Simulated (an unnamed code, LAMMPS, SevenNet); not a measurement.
## How well does each level of theory give the elastic constant C44 of fcc Ca?

Reference value: 16 GPa (measured, temperature not stated, not corrected to a static lattice; as tabulated in Jones et al. (2010), arXiv:1012.0803).

Question: What do Lennard-Jones kanhaiya2021, SevenNet-0, LDA, PBE, PBEsol, r²SCAN, HSE06 give, and how far is each from the reference?

Answer: 
| level (code) | value (GPa) | cell (Å³/atom) | difference (%) |
|---|---|---|---|
| Lennard-Jones kanhaiya2021 (LAMMPS) | 29.4 | 42.53 | +84 |
| SevenNet-0 | 9.49 | 42.15 | -41 |
| LDA (unnamed code) | 11.7 | 38.01 | -27 |
| PBE (unnamed code) | 14.6 | 42.18 | -8.8 |
| PBEsol (unnamed code) | 14.3 | 40.57 | -10.6 |
| r²SCAN (unnamed code) | 17.4 | 43.13 | +8.7 |
| HSE06 (unnamed code) | 18.9 | 43.69 | +18.1 |

The reference's temperature isn't stated, so close values are not ranked against it. Off by more than 25 %, or 35 % on the side where a correction would as a rule narrow the miss (bounds picked here): Lennard-Jones kanhaiya2021 (+84 %), SevenNet-0 (-41 %), LDA (-27 %).

The measured value isn't corrected to a static lattice, so vibrations enter the comparison. A static lattice is as a rule stiffer than a warm one, by over a tenth in soft solids.  HSE06: hybrids on metals are sensitive to the k mesh. Each level is taken at its own relaxed cell. Cutoffs and k meshes differ between the levels. The unnamed code's density-functional and Hartree–Fock values are scalar-relativistic unless marked +SOC, with PAW data made under PBE.

Lennard-Jones kanhaiya2021 is fitted to the metal's density and (111) surface energy, not to its elastic constants: what lies outside a fit can be far off. Machine-learned potentials (SevenNet-0) are trained on DFT data: a solid inside that data is no test of them.

Differences are worked out from the printed values.

The unnamed code is a program for electronic structure.
